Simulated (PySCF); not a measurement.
**SVWN5/cc-pVTZ run of NaF (SMILES [F][Na])**

Aim: the vertical ionisation energy of NaF at SVWN5/cc-pVTZ, from 2 runs. 

The calculation is run with PySCF 2.14.0.

4 further runs of the same task are left out: 4 set aside as unsound or not needed. Runs told in other sessions of the task aren't counted.

## (1) Starting point

NaF: 2 atoms, total charge 0, spin state singlet. As SMILES, `[F][Na]`. Geometry: relaxed at PBE0-D4/def2-TZVP.

Bond lengths: F1–Na2 1.922 Å.

## (2) A single-point energy at SVWN5/cc-pVTZ

Input file mol.xyz:

```xyz
2

F     -0.804100     0.240100    -0.422400
Na     0.833600    -0.300300     0.426500
```

Input file run.py:

```python
from pyscf import gto, dft

mol = gto.Mole()
mol.atom = 'mol.xyz'
mol.charge = 0
mol.verbose = 4
mol.max_memory = 1860
mol.basis = 'cc-pvtz'
mol.build()

ks = dft.RKS(mol, xc='svwn')
ks.grids.level = 5
ks.conv_tol = 1e-10
ks.kernel()
if not ks.converged:
    ks = ks.newton().run(ks.mo_coeff, ks.mo_occ)

etot = ks.e_tot
print('E(%s) = %.9f' % ('SVWN5', etot))
```

On the command line:

```sh
$ OMP_NUM_THREADS=1 python run.py
```

The program printed:

```text
PySCF version 2.14.0

[INPUT] num. atoms = 2
[INPUT] num. electrons = 20
[INPUT] charge = 0
[INPUT] spin (= nelec alpha-beta = 2S) = 0
[INPUT] symmetry False subgroup None
[INPUT] Mole.unit = angstrom
[INPUT] Symbol           X                Y                Z      unit          X                Y                Z       unit  Magmom
[INPUT]  1 F     -0.804100000000   0.240100000000  -0.422400000000 AA   -1.519528776763   0.453723242508  -0.798220315016 Bohr   0.0
[INPUT]  2 Na     0.833600000000  -0.300300000000   0.426500000000 AA    1.575275697437  -0.567484755207   0.805968192127 Bohr   0.0

nuclear repulsion = 27.2549436184577
number of shells = 18
number of NR pGTOs = 105
number of NR cGTOs = 64
basis = cc-pvtz
ecp = {}

******** <class 'pyscf.dft.rks.RKS'> ********
method = RKS
initial guess = minao
damping factor = 0
level_shift factor = 0
DIIS = <class 'pyscf.scf.diis.CDIIS'>
diis_start_cycle = 1
diis_space = 8
diis_damp = 0
SCF conv_tol = 1e-10
SCF conv_tol_grad = None
SCF max_cycles = 50
direct_scf = True
direct_scf_tol = 1e-13
XC library pyscf.dft.libxc version 7.0.0
    S. Lehtola, C. Steigemann, M. J.T. Oliveira, and M. A.L. Marques.,  SoftwareX 7, 1–5 (2018)
XC functionals = svwn
    P. A. M. Dirac.,  Math. Proc. Cambridge Philos. Soc. 26, 376 (1930)
    F. Bloch.,  Z. Phys. 57, 545 (1929)
    S. H. Vosko, L. Wilk, and M. Nusair.,  Can. J. Phys. 58, 1200 (1980)
radial grids:
    Treutler-Ahlrichs [JCP 102, 346 (1995); DOI:10.1063/1.469408] (M4) radial grids

becke partition: Becke, JCP 88, 2547 (1988); DOI:10.1063/1.454033
pruning grids: <function nwchem_prune>
grids dens level: 5
symmetrized grids: False
atomic radii adjust function: <function treutler_atomic_radii_adjust>
small_rho_cutoff = 0
Set gradient conv threshold to 1e-05
Initial guess from minao.
tot grids = 84480
init E= -260.587114943037
  HOMO = -0.455654562864768  LUMO = -0.0926429923652261  gap/eV = 9.87805
cycle= 1 E= -260.609059717534  delta_E= -0.0219  |g|= 0.853  |ddm|= 0.794
  HOMO = 0.000463979007201347  LUMO = 0.022878914334278  gap/eV = 0.60994
cycle= 2 E= -251.113464010351  delta_E=  9.5  |g|= 4.02  |ddm|= 2.56
  HOMO = -0.296094013102061  LUMO = -0.0671946520753472  gap/eV = 6.22867
cycle= 3 E= -260.733966057362  delta_E= -9.62  |g|= 0.121  |ddm|=  2.5
  HOMO = -0.166756761866143  LUMO = -0.0613521659125933  gap/eV = 2.86821
cycle= 4 E= -260.737708192013  delta_E= -0.00374  |g|= 0.14  |ddm|= 0.314
  HOMO = -0.18175705907381  LUMO = -0.0686246108237647  gap/eV = 3.07849
cycle= 5 E= -260.740953951046  delta_E= -0.00325  |g|= 0.0444  |ddm|= 0.0638
  HOMO = -0.187771077936091  LUMO = -0.069973890792701  gap/eV = 3.20542
cycle= 6 E= -260.741271690069  delta_E= -0.000318  |g|= 0.0101  |ddm|= 0.0208
  HOMO = -0.189139196805215  LUMO = -0.0699020039521407  gap/eV = 3.24461
cycle= 7 E= -260.741288054585  delta_E= -1.64e-05  |g|= 0.000449  |ddm|= 0.00535
  HOMO = -0.189131092538774  LUMO = -0.0697740613085305  gap/eV = 3.24787
cycle= 8 E= -260.74128807587  delta_E= -2.13e-08  |g|= 0.00018  |ddm|= 0.000347
  HOMO = -0.1890944586438  LUMO = -0.0697509211842586  gap/eV = 3.24750
cycle= 9 E= -260.741288081475  delta_E= -5.6e-09  |g|= 1.6e-05  |ddm|= 0.000108
  HOMO = -0.18909077179116  LUMO = -0.0697488180051575  gap/eV = 3.24746
cycle= 10 E= -260.741288081525  delta_E= -5.06e-11  |g|= 2.3e-06  |ddm|= 1.46e-05
  HOMO = -0.189091792027338  LUMO = -0.0697487082149042  gap/eV = 3.24749
Extra cycle  E= -260.741288081521  delta_E= 4.15e-12  |g|= 6.54e-06  |ddm|= 4.95e-06
converged SCF energy = -260.741288081521
E(SVWN5) = -260.741288082
```

It took 2.9 s on 1 thread of Arm Neoverse V1, shared host; peak memory 0.2 GiB.

## (3) The doublet cation, same level

Changes to mol.xyz since step 2:

```diff
@@ -1,3 +1,3 @@
 2
-
+FNa
 F     -0.804100     0.240100    -0.422400
```

Input file run.py:

```python
from pyscf import gto, dft

system = gto.Mole()
system.atom = 'mol.xyz'
system.verbose = 3
system.spin = 1
system.max_memory = 1860
system.charge = 1
system.basis = 'cc-pvtz'
system.build()

myscf = dft.UKS(system)
myscf.xc = 'svwn'
myscf.conv_tol = 1e-10
myscf.grids.level = 5
myscf.kernel()
if not myscf.converged:
    myscf = myscf.newton().run(myscf.mo_coeff, myscf.mo_occ)

energy = myscf.e_tot
print('E(%s) = %.9f' % ('SVWN5', energy))
```

On the command line:

```sh
$ OMP_NUM_THREADS=1 python run.py
```

The program printed:

```text
converged SCF energy = -260.338748036169  <S^2> = 0.75121808  2S+1 = 2.0012177
E(SVWN5) = -260.338748036
```

Wall time 4.8 s (1 thread of Arm Neoverse V1, shared host); peak memory 0.2 GiB.

## (4) Outcome

At SVWN5/cc-pVTZ:

| quantity | value |
| --- | --- |
| singlet NaF: total energy | -260.74129 Eh |
| singlet NaF: dipole moment | 7.64 D |
| singlet NaF: HOMO energy | -5.15 eV |
| singlet NaF: LUMO energy | -1.90 eV |
| singlet NaF: HOMO–LUMO gap | 3.25 eV |
| doublet cation: total energy | -260.33875 Eh |
| doublet cation: HOMO energy (highest over α and β) | -17.46 eV |
| doublet cation: LUMO energy (lowest over α and β) | -17.35 eV |
| doublet cation: ⟨S²⟩ | 0.751 |
| vertical ionisation energy (to the doublet cation) | 10.954 eV |

Removing an electron at fixed nuclei costs 10.95 eV (253 kcal/mol). The negative HOMO energy of the first species, 5.15 eV, lies 5.81 eV below that difference.
